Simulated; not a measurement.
InSb:
```cif
data_In4Sb4
_chemical_formula_sum 'Sb4 In4'
_space_group_name_H-M_alt 'F-43m'
_space_group_IT_number 216
_space_group_name_Hall 'F -4 2 3'
_cell_length_a 6.51893
_cell_length_b 6.51893
_cell_length_c 6.51893
_cell_angle_alpha 90.000
_cell_angle_beta 90.000
_cell_angle_gamma 90.000
loop_
_atom_site_label
_atom_site_type_symbol
_atom_site_symmetry_multiplicity
_atom_site_Wyckoff_symbol
_atom_site_fract_x
_atom_site_fract_y
_atom_site_fract_z
_atom_site_occupancy
Sb1 Sb 4 c 0.25000 0.25000 0.25000 1
In1 In 4 a 0.00000 0.00000 0.00000 1
```
(The calculation used a cell of 2 atoms; values per cell refer to that cell.)

Relaxed with PBEsol. PBEsol in a plane-wave PAW code gives no gap.

Task: What gap does HSE06 give on the same cell (PAW)?

Result: 0.37 eV. The hybrid was solved on a coarser mesh and at special points; its gap is the smallest among all of these. On such a mesh it can open a false gap in a semimetal.

```tsv
k	v1 PBEsol	c1 PBEsol	v1 HSE06	c1 HSE06
Γ	0.00	0.00	0.00	0.37
X	-2.21	1.29	?	?
L	-0.98	0.44	?	?
W	-2.68	3.42	?	?
K	-1.87	1.57	?	?
```

Task: Top valence (v1) and lowest conduction level (c1) in eV from each method's valence maximum (which need not be a listed point): supply the withheld HSE06 values.

Result: 
- X, v1 HSE06: -2.40
- X, c1 HSE06: 1.87
- L, v1 HSE06: -1.06
- L, c1 HSE06: 1.08
- W, v1 HSE06: -2.87
- W, c1 HSE06: 4.22
- K, v1 HSE06: -2.03
- K, c1 HSE06: 2.17

Cost on shared cores: the PBEsol run (SCF on a 11×11×11 mesh, then bands and DOS) about 30 core-seconds (a rough figure), the HSE06 run (SCF on 6×6×6, then a few points) around 2.1 core-minutes (rough); the tasks are unlike.

The cell was relaxed with PBEsol under the symmetry of its start. The measured gap is 0.26 eV (E0, Γ; static lattice; as given in arXiv:2302.06325), which this level misses. Scalar-relativistic: spin–orbit coupling is off unless named, which matters more the heavier the elements.

Potentials: the later of the program's two PAW sets.
